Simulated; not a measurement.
Au (fcc (Cu type)): measured values beside static-lattice DFT from the program (plane waves, PAW), each functional on its own relaxed cell.

Basis and source of the measured values:
- a, V: static lattice; 0 K; static lattice: zero-point anharmonic expansion removed; as given in Daniel Mejia-Rodriguez, S. B. Trickey, Physical review. B. (2018), arXiv:1807.09216
- B₀: static lattice; 0 K; 0 K value with the zero-point phonon effect removed; as given in Daniel Mejia-Rodriguez, S. B. Trickey, Physical review. B. (2018), arXiv:1807.09216
- C11, C12, C44: 0 K or low temperature; 0 K; extrapolated to 0 K; zero-point effects included; as given in Cristiano Malica, Andrea Dal Corso, Journal of Physics Condensed Matter (2021), arXiv:2109.00459

```
quantity     measured    LDA    PBE  PBEsol  r²SCAN
-----------  --------  -----  -----  ------  ------
a (Å)           4.062  4.046  4.157   4.082   4.124
V (Å³/atom)     16.76  16.56  17.96   17.00   17.53
B₀ (GPa)          182    194    139     174     153
C11 (GPa)         202    214      –     194     168
C12 (GPa)         170    186      –     167     147
C44 (GPa)        45.4   37.5      –    35.7    25.1
```

Errors where the measurement is reduced to the static lattice: a: LDA -0.4 %, PBE 2.3 %, PBEsol 0.5 %, r²SCAN 1.5 %; V: LDA -1.2 %, PBE 7.2 %, PBEsol 1.5 %, r²SCAN 4.6 %; B₀: LDA 6.3 %, PBE -23.4 %, PBEsol -4.3 %, r²SCAN -15.9 %.

Where the basis is not the static lattice, differences also hold thermal and zero-point effects, which the calculations leave out.

All cells were relaxed under the symmetry of their starts (and spin orders); stability against distortions was not tested throughout. Spin–orbit coupling is left out wherever it is not named.

Potentials: the earlier of the program's two PAW sets. The files were generated under PBE; for other functionals the program regenerates the frozen cores, and for LDA and PBEsol the local potential too.

The program is a plane-wave DFT code.
